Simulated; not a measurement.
# NH₃S (triplet): correlated methods under varied settings at distance N1–H4 along a hydrogen transfer = 1.158 Å

What do other methods and options give for NH₃S (triplet) at this geometry, and how long do they take?

Computed with an electronic-structure code, Gaussian basis. Level: the settings change from run to run.

7 further runs of the same task are left out: 7 that didn't finish.

### 1 What is computed

The geometry derives from fragments relaxed apart (PBE0/def2-TZVP) and kept rigid, so it is no stationary point. A hydrogen atom is moved between rigid fragments.

5 atoms, charge 0, spin multiplicity 3.

Atoms are counted from 1 here; the program's logs count them from 0.

Bond lengths: N1–H2 1.012 Å, N1–H3 1.012 Å, N1–H4 1.158 Å, H4–S5 1.574 Å. Angles: H2–N1–H3 107.1°, H2–N1–H4 107.1°, H3–N1–H4 107.1°, N1–H4–S5 180.0°.

Coordinates:

```xyz
5
charge 0, multiplicity 3
N    -1.7959   -0.0116   -0.0181
H    -2.0932    0.9562   -0.0181
H    -2.0932   -0.4139    0.8622
H    -0.6379   -0.0116   -0.0181
S     0.9361   -0.0116   -0.0181
```

### 2 MP2 on UHF/cc-pVDZ

in.yaml reads:

```yaml
crystal:
  periodic: [false, false, false]
  atoms:
    - {symbol: N, position_ang: [-1.795877, -0.011611, -0.018072]}
    - {symbol: H, position_ang: [-2.093156, 0.956222, -0.018071]}
    - {symbol: H, position_ang: [-2.093156, -0.413910, 0.862188]}
    - {symbol: H, position_ang: [-0.637877, -0.011611, -0.018072]}
    - {symbol: S, position_ang: [0.936123, -0.011610, -0.018072]}
basis:
  gaussian: {orbitals: cc-pVDZ}
magnetization: {spin_polarized: true, initial_magnetization: 2}
correlation: {method: mp2, electrons: all}
```

The run is started by

```console
$ dft run in.yaml --threads 1 --pin off --events-out ev --progress --plain --max-ram 2393MiB
```

The log of the run:

```text
Functional definition: HF
  name "HF"
  cite "Fock, Z. Phys. 61, 126 (1930) doi:10.1007/BF01340294"
  parent pbe
  exchange = exact_x
  correlation = 0
458 factors; integrals over basis functions are off by at most 1.4e-3 eV
mean field evaluation 1: about -12342.5302 eV, gradient 1.7e1 eV
mean field evaluation 2: about -12342.5316 eV, gradient 1.7e1 eV
mean field evaluation 4: about -12344.1109 eV, gradient 2.3e0 eV
mean field evaluation 8: about -12344.1777 eV, gradient 1.0e-2 eV
mean field evaluation 16: about -12344.1307 eV, gradient 8.3e-2 eV
mean field evaluation 32: about -12344.1312 eV, gradient 1.2e-5 eV
mean field evaluation 64: about -12344.1557 eV, gradient 8.6e-2 eV
mean field evaluation 96: about -12344.1312 eV, gradient 2.1e-6 eV
mean field -12344.17770919 eV, -453.6401636287 hartree, gradient 3.1e-6 eV, S^2 2.035886; 11 other end points of the search recorded, 0 dependent functions left out
reference -12344.17770919 eV, -453.6401636287 hartree; 14, 12 occupied and 33, 35 virtual orbitals, 458 factors
second order -7.99937152 eV of doubles, -0.00000000 eV of singles
Total energy: -12352.17708071 eV, -453.9341351099 hartree
```

Wall time 1.4 s (1 thread of Arm Neoverse V2, shared host).

From the report: ⟨S²⟩ of the determinant 2.036 (pure triplet: 2.00).

### 3 CCSDT on ROHF/STO-3G

Edit in.yaml of step 2 so:

```diff
@@ -9,4 +9,5 @@
 basis:
-  gaussian: {orbitals: cc-pVDZ}
-magnetization: {spin_polarized: true, initial_magnetization: 2}
-correlation: {method: mp2, electrons: all}
+  gaussian: {orbitals: STO-3G}
+magnetization: {spin_polarized: false, initial_magnetization: 2}
+correlation: {method: ccsdt, electrons: outside_noble_gas}
+scf: {lower_state_search: off}
```

The command is unchanged.

The log of the run, shortened:

```text
Functional definition: HF
  name "HF"
  cite "Fock, Z. Phys. 61, 126 (1930) doi:10.1007/BF01340294"
  parent pbe
[...]
266 factors; integrals over basis functions are off by at most 7.2e-8 eV
[...]
mean field -12205.31902825 eV, -448.5372012258 hartree, gradient 5.3e-6 eV, S^2 2.000000; 0 other end points of the search recorded, 0 dependent functions left out
6 core orbitals not correlated: weight in the atoms' cores, before any rotation towards them, 1.000 or more for the frozen orbitals, at most 0.000 for the correlated occupied ones
reference -12205.31902825 eV, -448.5372012258 hartree; 8, 6 occupied and 3, 5 virtual orbitals, 266 factors
second order -1.48952668 eV of doubles, -0.05330748 eV of singles
cycle   1  -1.91568205 eV  change   -3.7e-1 eV  update   5.0e-2
[...]
cycle  15  -2.15075828 eV  change    6.9e-7 eV  update   2.7e-7
Total energy: -12207.46978653 eV, -448.6162401347 hartree
Checks for a lower state left out: stability, starts, cluster_reference, orbital_swaps, neighbouring_geometries, increment
```

Run time: 0.54 s. Hardware: 1 thread of Arm Neoverse V2, shared host.

From the report: correlation -2.1508 eV; T1 0.022; largest double amplitude 0.07.

### 4 MRCISD+Q(10,6)/6-31G

Edit in.yaml of step 3 so:

```diff
@@ -9,5 +9,5 @@
 basis:
-  gaussian: {orbitals: STO-3G}
+  gaussian: {orbitals: 6-31G}
 magnetization: {spin_polarized: false, initial_magnetization: 2}
-correlation: {method: ccsdt, electrons: outside_noble_gas}
-scf: {lower_state_search: off}
+correlation: {method: fic_mrcisd_q, electrons: valence, active_space: {window: {electrons: 10, orbitals: 6}}}
+accuracy: high
```

The command is unchanged.

The log of the run, shortened:

```text
Functional definition: HF
  name "HF"
  cite "Fock, Z. Phys. 61, 126 (1930) doi:10.1007/BF01340294"
  parent pbe
[...]
628 factors; integrals over basis functions are off by at most 3.2e-9 eV
[...]
mean field -12342.20448467 eV, -453.5676489649 hartree, gradient 3.3e-8 eV, S^2 2.000000; 13 other end points of the search recorded, 0 dependent functions left out
reference -12342.20448467 eV, -453.5676489649 hartree; 14, 12 occupied and 14, 16 virtual orbitals, 628 factors
state -12342.20921786 eV, -453.5678229065 hartree
contracted CI cycle   1: correlation 0.00000000 eV, 0.0000000000 hartree, residual 1.77e1 eV
contracted CI cycle   2: correlation -4.09138139 eV, -0.1503554929 hartree, residual 3.48e0 eV
contracted CI cycle   3: correlation -4.30027793 eV, -0.1580322990 hartree, residual 9.22e-1 eV
contracted CI cycle   4: correlation -4.31622458 eV, -0.1586183276 hartree, residual 2.44e-1 eV
contracted CI cycle   5: correlation -4.31734400 eV, -0.1586594656 hartree, residual 5.90e-2 eV
contracted CI cycle   6: correlation -4.31741050 eV, -0.1586619096 hartree, residual 1.57e-2 eV
contracted CI cycle   7: correlation -4.31741519 eV, -0.1586620817 hartree, residual 4.95e-3 eV
contracted CI cycle   8: correlation -4.31741563 eV, -0.1586620981 hartree, residual 1.78e-3 eV
contracted CI cycle   9: correlation -4.31741569 eV, -0.1586621002 hartree, residual 5.73e-4 eV
contracted CI cycle  10: correlation -4.31741570 eV, -0.1586621004 hartree, residual 1.90e-4 eV
contracted CI cycle  11: correlation -4.31741570 eV, -0.1586621004 hartree, residual 6.35e-5 eV
contracted CI cycle  12: correlation -4.31741570 eV, -0.1586621004 hartree, residual 2.12e-5 eV
contracted CI cycle  13: correlation -4.31741570 eV, -0.1586621004 hartree, residual 6.97e-6 eV
state -12342.20921786 eV, -453.5678229065 hartree; corrected -12346.83172459 eV, -453.7376968956 hartree
WARN: 2 active orbitals are nearly empty or full. The corrections depend on them more than the energy does, and are more stable in an active space without them
Total energy: -12346.83172459 eV, -453.7376968956 hartree
```

Run time: 1.9 s. Hardware: 1 thread of Arm Neoverse V2, shared host.

From the report: 20 determinants; active occupations 2.00, 2.00, 2.00, 2.00, 1.00, 1.00. The report marks this result as in doubt.

### 5 BCCD(T) on UHF/cc-pVDZ

Edit in.yaml of step 4 so:

```diff
@@ -9,5 +9,4 @@
 basis:
-  gaussian: {orbitals: 6-31G}
-magnetization: {spin_polarized: false, initial_magnetization: 2}
-correlation: {method: fic_mrcisd_q, electrons: valence, active_space: {window: {electrons: 10, orbitals: 6}}}
-accuracy: high
+  gaussian: {orbitals: cc-pVDZ}
+magnetization: {spin_polarized: true, initial_magnetization: 2}
+correlation: {method: bccd_t, electrons: valence}
```

Launched as before.

The log of the run, shortened:

```text
Functional definition: HF
  name "HF"
  cite "Fock, Z. Phys. 61, 126 (1930) doi:10.1007/BF01340294"
  parent pbe
[...]
458 factors; integrals over basis functions are off by at most 1.4e-3 eV
[...]
mean field -12344.17770919 eV, -453.6401636287 hartree, gradient 3.1e-6 eV, S^2 2.035886; 14 other end points of the search recorded, 0 dependent functions left out
determinant -12344.17770919 eV, -453.6401636287 hartree, with singles and doubles -12352.88031522 eV, -453.9599785015 hartree
determinant -12344.13120210 eV, -453.6384545245 hartree, with singles and doubles -12352.82529413 eV, -453.9579565135 hartree
determinant -12343.46872575 eV, -453.6141089676 hartree, with singles and doubles -12352.14007374 eV, -453.9327751287 hartree
determinant -12341.57355837 eV, -453.5444628509 hartree, with singles and doubles -12349.76990588 eV, -453.8456730663 hartree
determinant -12344.17770919 eV, -453.6401636287 hartree, with singles and doubles -12352.88081240 eV, -453.9599967722 hartree
determinant -12344.13120210 eV, -453.6384545245 hartree, with singles and doubles -12352.82667096 eV, -453.9580071110 hartree
6 core orbitals not correlated: weight in the atoms' cores, before any rotation towards them, 1.000 or more for the frozen orbitals, at most 0.000 for the correlated occupied ones
reference -12344.17770919 eV, -453.6401636287 hartree; 8, 6 occupied and 33, 35 virtual orbitals, 458 factors
second order -7.75641364 eV of doubles, -0.00000000 eV of singles
cycle   1  -8.68985263 eV  change    1.3e-2 eV  update   4.2e-3
[...]
cycle   9  -8.69053707 eV  change    3.3e-6 eV  update   1.2e-5
perturbative correction -0.21336379 eV, -0.0078409747 hartree
Total energy: -12353.08161005 eV, -453.9673759501 hartree
```

Wall time 6.5 s (1 thread of Arm Neoverse V2, shared host).

From the report: ⟨S²⟩ of the determinant 2.036 (pure triplet: 2.00); correlation -8.9039 eV; largest double amplitude 0.04.

### 6 All runs side by side

Where basis and cores are those of an earlier UCCSDT(Q)/cc-pVDZ run (-12353.1195 eV), and the state is the same kind, the miss against it is given. † marks a result that the program doubts.

```csv
level,correlated,functions,energy (eV),from UCCSDT(Q) (meV),time
MP2 on UHF/cc-pVDZ,all,47,-12352.1771,,1.4 s
CCSDT on ROHF/STO-3G,outside noble gas,17,-12207.4698,,0.54 s
"MRCISD+Q(10,6)/6-31G †",valence,28,-12346.8317,,1.9 s
BCCD(T) on UHF/cc-pVDZ,valence,47,-12353.0816,37.9,6.5 s
```

### 7 Outcome

| quantity | value |
| --- | --- |
| runs | 4 |
| quickest | CCSDT on ROHF/STO-3G, 0.54 s |
| slowest | BCCD(T) on UHF/cc-pVDZ, 6.5 s |

Total energies in different bases, with other cores or another treatment of relativity can't be set against each other. BCCD(T) on UHF/cc-pVDZ took 12 times as long as CCSDT on ROHF/STO-3G; the jobs differ in more than the method.
